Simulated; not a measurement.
**SO2 (sulfur dioxide) at BLYP/def2-TZVPP**

Aim: the energy change on altering one bond length of SO2 (sulfur dioxide) at BLYP/def2-TZVPP, from 2 runs. 

Program for the calculation: unnamed code.

41 further runs of the same task are left out: 1 that didn't finish, 40 set aside as unsound or not needed.

**Experimental background.**

In its ground state SO$_2$ is a bent molecule with two equivalent, short S–O bonds of multiple-bond character, whose motions are a symmetric stretch $\nu_1$, a bend $\nu_2$ and an antisymmetric stretch $\nu_3$.

For the ground state, FTIR absorption of 1000 µL/L SO$_2$ in SF$_6$ at about atmospheric pressure has its characteristic peak at $1360$ cm$^{-1}$ [2]. The source calls this the symmetrical stretch [2], but the position is that of $\nu_3$; $\nu_1$ lies well below it. The monomer in its stable site in solid argon at 10 K has $\nu_3$ at $1355.0$ cm$^{-1}$ [3], and the small difference may come from the matrix.

Most of the values here are for the excited $\tilde{C}\,^1B_2$ state. Its 0–0 origin, from rotationally resolved UV spectra of earlier work, is $42573.450 \pm 0.004$ cm$^{-1}$ (uncertainties for this state are $2\sigma$) [1]. This origin includes the change in zero-point energy, which puts it roughly 700 cm$^{-1}$ below the difference between the potential minima. The same earlier work gives $\nu_2 = 377.483 \pm 0.004$ cm$^{-1}$, and a Coriolis-deperturbed fit based on earlier data gives $\nu_1 = 960.047 \pm 0.019$ cm$^{-1}$ [1].

IR-UV double resonance fluorescence in a supersonic jet places the $\nu_3$ fundamental at $212.576 \pm 0.006$ cm$^{-1}$ and the deperturbed levels $(0,0,3)$ and $(0,0,5)$ at $890.943 \pm 0.011$ and $1595.795 \pm 0.013$ cm$^{-1}$ [1]. The step from one to three quanta is thus 678 cm$^{-1}$, more than three times the fundamental, so no harmonic ladder describes this mode. Combination levels include $(0,1,1)$ at $582.196 \pm 0.010$ cm$^{-1}$, also deperturbed, and $(1,0,1)$ at $1261.311 \pm 0.007$ cm$^{-1}$ [1].

The effective rotational constants of the $\tilde{C}$ zero-point level, again from earlier work, are $A = 1.15050 \pm 0.00009$, $B = 0.34751 \pm 0.00005$ and $C = 0.26537 \pm 0.00004$ cm$^{-1}$ [1]. With one quantum of $\nu_3$ they become $1.1474 \pm 0.0016$, $0.3444 \pm 0.0005$ and $0.2614 \pm 0.0004$ cm$^{-1}$ [1].

In the absorption band between 190 and 220 nm, trace SO$_2$ in SF$_6$ has a peak at $205.79$ nm, located from the common zero of first-derivative spectra taken with an excimer lamp [4]. It is a single vibronic feature and not a vertical excitation energy.

Double ionisation of an effusive jet by $40.81$ eV photons, followed by electron and ion coincidences, yields O$_2^+$ + S$^+$ with an onset at about $35.3$ eV and peak intensity at about $36.2$ eV [5]. The channel arises from dication states in the region of $^3B_1$, $^1B_1$ and $^1B_2$, and its onset is well above the thermodynamic threshold for ground-state products [5].

Sources

[1] "Observation of b$_2$ symmetry vibrational levels of the SO$_2$ $\tilde{\mbox{C}}$ $^1$B$_2$ state: Vibrational level staggering, Coriolis interactions, and rotation-vibration constants" (2016, arXiv:1604.06817)
[2] "Electrochemical and Infrared Absorption Spectroscopy Detection of SF6 Decomposition Products" (2017, doi:10.3390/s17112627)
[3] "Structure and IR Spectroscopic Properties of HNCO Complexes with SO2 Isolated in Solid Argon" (2021, doi:10.3390/molecules26216441)
[4] "Application of Excimer Lamp in Quantitative Detection of SF6 Decomposition Component SO2" (2021, doi:10.3390/s21248165)
[5] "Abiotic molecular oxygen production -- ionic pathway from sulphur dioxide" (2021, arXiv:2108.12672)

This is context; the session makes no direct comparison.

### 1 The system as given

SO2: 3 atoms, total charge 0, spin state singlet. As SMILES, `O=S=O`. The shape is that of a PBE0-D4/def2-TZVP optimisation.

Bond lengths: O1–S2 1.431 Å, S2–O3 1.431 Å. Angles: O1–S2–O3 118.9°.

### 2 A single-point energy at BLYP/def2-TZVPP

input.yaml

```yaml
crystal:
  periodic: [false, false, false]
  atoms:
    - {symbol: O, position_ang: [-0.974420, 0.645900, -0.459510]}
    - {symbol: S, position_ang: [0.269520, 0.357380, 0.186790]}
    - {symbol: O, position_ang: [0.704900, -1.003280, 0.272720]}
basis:
  gaussian:
    orbitals: def2-TZVPP
hamiltonian:
  xc: {name: BLYP}
accuracy: high
output:
  orbitals: {seedname: orbitals}
```

Command:

```console
$ dft run input.yaml --threads 1 --pin off --max-ram 3480MiB --events-out events.jsonl --progress --plain --runs-dir runs
```

Standard output:

```text
Warning: RAYON_NUM_THREADS=1 ignored (pool sized by the plan → 1); use --threads N
Functional definition: BLYP
  name "BLYP"
  parameter beta = 0.0042
  parameter a = 0.04918
  parameter b = 0.132
  parameter c = 0.2533
  parameter d = 0.349
  exchange = b88_x(beta = beta)
  correlation = lyp_c(a = a, b = b, c = c, d = d)
1620 factors; integrals over basis functions are off by at most 3.2e-9 eV
mean field evaluation 1: about -14919.7196 eV, gradient 8.5e1 eV
mean field evaluation 2: about -14854.7039 eV, gradient 2.0e2 eV
mean field evaluation 4: about -14930.9821 eV, gradient 6.7e0 eV
mean field evaluation 8: about -14931.0654 eV, gradient 4.1e-2 eV
mean field evaluation 16: about -14931.0654 eV, gradient 1.7e-5 eV
mean field -14931.06541978 eV, -548.7065335374 hartree, gradient 4.9e-8 eV, S^2 0.000000; 0 other end points of the search recorded, 0 dependent functions left out
reference -14931.06545771 eV, -548.7065349313 hartree; 16, 16 occupied and 88, 88 virtual orbitals, 1620 factors
Total energy: -14931.06545771 eV, -548.7065349313 hartree
```

Wall time 3.9 s (1 thread of Arm Neoverse V1, shared host); peak memory 0.2 GiB.

### 3 The distorted shape, same level

input.yaml

```yaml
crystal:
  periodic: [false, false, false]
  atoms:
    - {symbol: O, position_ang: [-2.467113, 0.992116, -1.235052]}
    - {symbol: S, position_ang: [0.269520, 0.357380, 0.186790]}
    - {symbol: O, position_ang: [0.704900, -1.003280, 0.272720]}
basis:
  gaussian:
    orbitals: def2-TZVPP
accuracy: high
output: {orbitals: {seedname: orbitals}}
hamiltonian:
  xc: {name: BLYP}
```

Command:

```console
$ dft run input.yaml --threads 1 --pin off --max-ram 3480MiB --events-out events.jsonl --progress --plain --runs-dir runs
```

Standard output, cut to the lines that bear on the results:

```text
Warning: RAYON_NUM_THREADS=1 ignored (pool sized by the plan → 1); use --threads N
Functional definition: BLYP
  name "BLYP"
[...]
1449 factors; integrals over basis functions are off by at most 6.9e-9 eV
[...]
mean field -14924.12499411 eV, -548.4514775984 hartree, gradient 1.9e-8 eV, S^2 0.000000; 7 other end points of the search recorded, 0 dependent functions left out
reference -14924.12503671 eV, -548.4514791637 hartree; 16, 16 occupied and 88, 88 virtual orbitals, 1449 factors
Total energy: -14924.12503671 eV, -548.4514791637 hartree
```

Wall time 17 s (1 thread of Arm Neoverse V1, shared host); peak memory 0.18 GiB.

### 4 What came out

At BLYP/def2-TZVPP:

```
                                                         quantity          value
                                        first shape: total energy  -548.70653 Eh
                                         first shape: HOMO energy       -7.83 eV
                                         first shape: LUMO energy       -4.15 eV
                                       first shape: HOMO–LUMO gap        3.68 eV
                                    distorted shape: total energy  -548.45148 Eh
energy change with the O1–S2 bond stretched from 1.431 to 3.149 Å       6.940 eV
```

**Reading.** One bond (distorted shape) is far stretched, which a spin-restricted single reference describes badly; a broken-symmetry solution may lie lower. With the O1–S2 bond stretched from 1.431 to 3.149 Å the energy rises by 6.94 eV (160 kcal/mol). The first shape isn't relaxed at this level, so the change isn't measured from a minimum. A restricted reference can't describe the breaking bond well at this length.
